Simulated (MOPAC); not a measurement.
A run for MOPAC: PM3 on Si2, 2S+1 = 3, a spin state set in the input, which need not be the lowest, a point of a bond scan (R = 2.097 Å).

```
PM3 1SCF PRECISE CHARGE=0 UHF MS=1 THREADS=1
Si2

Si     0.00000000 1     0.00000000 1     0.00000000 1
Si     0.00000000 1     0.00000000 1     2.09671200 1
```

Output:

```
*******************************************************************************
 **                                                                           **
 **                              MOPAC v23.2.5                                **
 **                                                                           **
 *******************************************************************************
 ** MOPAC's Digital Object Identifier: https://doi.org/10.5281/zenodo.6511958 **
 **                                                                           **
 ** Please cite the open-source release paper for use of this MOPAC version:  **
 ** J. E. Moussa and J. J. P. Stewart (2026)                                  **
 ** MOPAC: An open-source semiempirical molecular orbital program             **
 ** J. Open Source Softw., 11(119), 8025, https://doi.org/10.21105/joss.08025 **
 *******************************************************************************

                              PM3 CALCULATION RESULTS

 *******************************************************************************
 *  PM3        - The PM3 Hamiltonian to be used
 *  UHF        - UNRESTRICTED HARTREE-FOCK CALCULATION
 *
 *
 *
 *                 CHARGE ON SYSTEM = 0
 *
 *
 *
 *  MS=        - IN MECI, MAGNETIC COMPONENT OF SPIN =  1.0
 *  PRECISE    - TIGHTER CRITERIA TO BE USED
 *  1SCF       - DO 1 SCF AND THEN STOP
 *  THREADS=1  - MULTI-THREADING NOT USED
 *  T=         - A TIME OF 172800.0 SECONDS REQUESTED
 *  DUMP=N     - RESTART FILE WRITTEN EVERY 7200.0 SECONDS REQUESTED
 *******************************************************************************
PM3 1SCF PRECISE CHARGE=0 UHF MS=1 THREADS=1
 Si2

   ATOM   CHEMICAL          X               Y               Z
  NUMBER   SYMBOL      (ANGSTROMS)     (ANGSTROMS)     (ANGSTROMS)

     1      Si          0.00000000  *   0.00000000  *   0.00000000  *
     2      Si          0.00000000  *   0.00000000  *   2.09671200  *



          CARTESIAN COORDINATES

    NO.       ATOM           X           Y           Z

     1        Si          0.0000      0.0000      0.0000
     2        Si          0.0000      0.0000      2.0967

 Si: (PM3): J. J. P. STEWART, J. COMP. CHEM. 10, 209 (1989).

           Empirical Formula: Si2  =     2 atoms



      MOLECULAR POINT GROUP   :   D*h


          UHF CALCULATION, NO. OF ALPHA ELECTRONS =    5
                           NO. OF BETA  ELECTRONS =    3

 -------------------------------------------------------------------------------
 PM3 1SCF PRECISE CHARGE=0 UHF MS=1 THREADS=1
 Si2



     1SCF WAS SPECIFIED, SO BFGS WAS NOT USED
     SCF FIELD WAS ACHIEVED


                              PM3 CALCULATION
                                                       MOPAC v23.2.5 Linux




          FINAL HEAT OF FORMATION =        149.60623 KCAL/MOL =     625.95247 KJ/MOL


          COSMO AREA              =        108.46 SQUARE ANGSTROMS
          COSMO VOLUME            =        100.46 CUBIC ANGSTROMS

          IONIZATION POTENTIAL    =          7.026432 EV
          ALPHA SOMO LUMO (EV)    =         -7.933 -2.111
          BETA  SOMO LUMO (EV)    =         -7.026 -3.037
          NO. OF ALPHA ELECTRONS  =          5
          NO. OF BETA  ELECTRONS  =          3
          MOLECULAR WEIGHT        =         56.1710         POINT GROUP:  D*h

          MOLECULAR DIMENSIONS (Angstroms)

            Atom       Atom       Distance
           Si     2   Si     1     2.09671
           Si     2   Si     1     0.00000
           Si     1   Si     2     0.00000


          SCF CALCULATIONS        =          1





   ATOM   CHEMICAL          X               Y               Z
  NUMBER   SYMBOL      (ANGSTROMS)     (ANGSTROMS)     (ANGSTROMS)

     1      Si          0.00000000  *   0.00000000  *   0.00000000  *
     2      Si          0.00000000  *   0.00000000  *   2.09671200  *

                             CARTESIAN COORDINATES

   1   Si        0.000000000     0.000000000     0.000000000
   2   Si        0.000000000     0.000000000     2.096712000


           Empirical Formula: Si2  =     2 atoms



      MOLECULAR POINT GROUP   :   D*h


          ALPHA EIGENVALUES
 -14.10243 -10.83424  -8.77088  -8.62999  -7.93262  -2.11096  -1.27270  -1.18104


           BETA EIGENVALUES
 -13.36274  -9.15152  -7.02643  -3.03673  -2.70180  -0.57219  -0.27808  -0.25589


              NET ATOMIC CHARGES AND DIPOLE CONTRIBUTIONS

  ATOM NO.   TYPE          CHARGE      No. of ELECS.   s-Pop       p-Pop
    1         Si          -0.000000        4.0000     1.78478     2.21522
    2         Si           0.000000        4.0000     1.78478     2.21522
 DIPOLE           X         Y         Z       TOTAL
 POINT-CHG.     0.000     0.000     0.000     0.000
 HYBRID        -0.000    -0.000    -0.000     0.000
 SUM           -0.000    -0.000     0.000     0.000


          ATOMIC ORBITAL ELECTRON POPULATIONS

     Atom    s        px        py        pz
    1 Si   1.78478   1.00000   0.50000   0.71522
    2 Si   1.78478   1.00000   0.50000   0.71522


                    (SZ)    =    1.000000
                    (S**2)  =    2.058365


          ATOMIC ORBITAL SPIN POPULATIONS

    Atom   Total    s     px     py     pz
         Atomic
    1 Si  1.0000  0.036 -0.000  0.500  0.464
    2 Si  1.0000  0.036  0.000  0.500  0.464

 **********************
 *                    *
 * JOB ENDED NORMALLY *
 *                    *
 **********************




 == MOPAC DONE ==
```

The run finished.

Cost: around 0.010 core-seconds (rough).
